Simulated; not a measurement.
Task: KI (rock salt, Fm-3m) is relaxed with the unnamed program at the PBE level (PAW). What lattice parameters of the conventional cell result?

Result: a = 7.182 Å.

Task: Is it a metal or does it have a gap at this level?

Result: A gap of 3.86 eV, direct.

Measured, for comparison: gap (eV) 6.10 [temperature not stated; as given in arXiv:cond-mat/9809176] against 3.86. The calculation is for a static lattice.

Symmetry was held in the PBE relaxation; phonons on a q-mesh show no instability. Spin–orbit coupling is left out.

Potentials: the later of the program's two PAW sets.
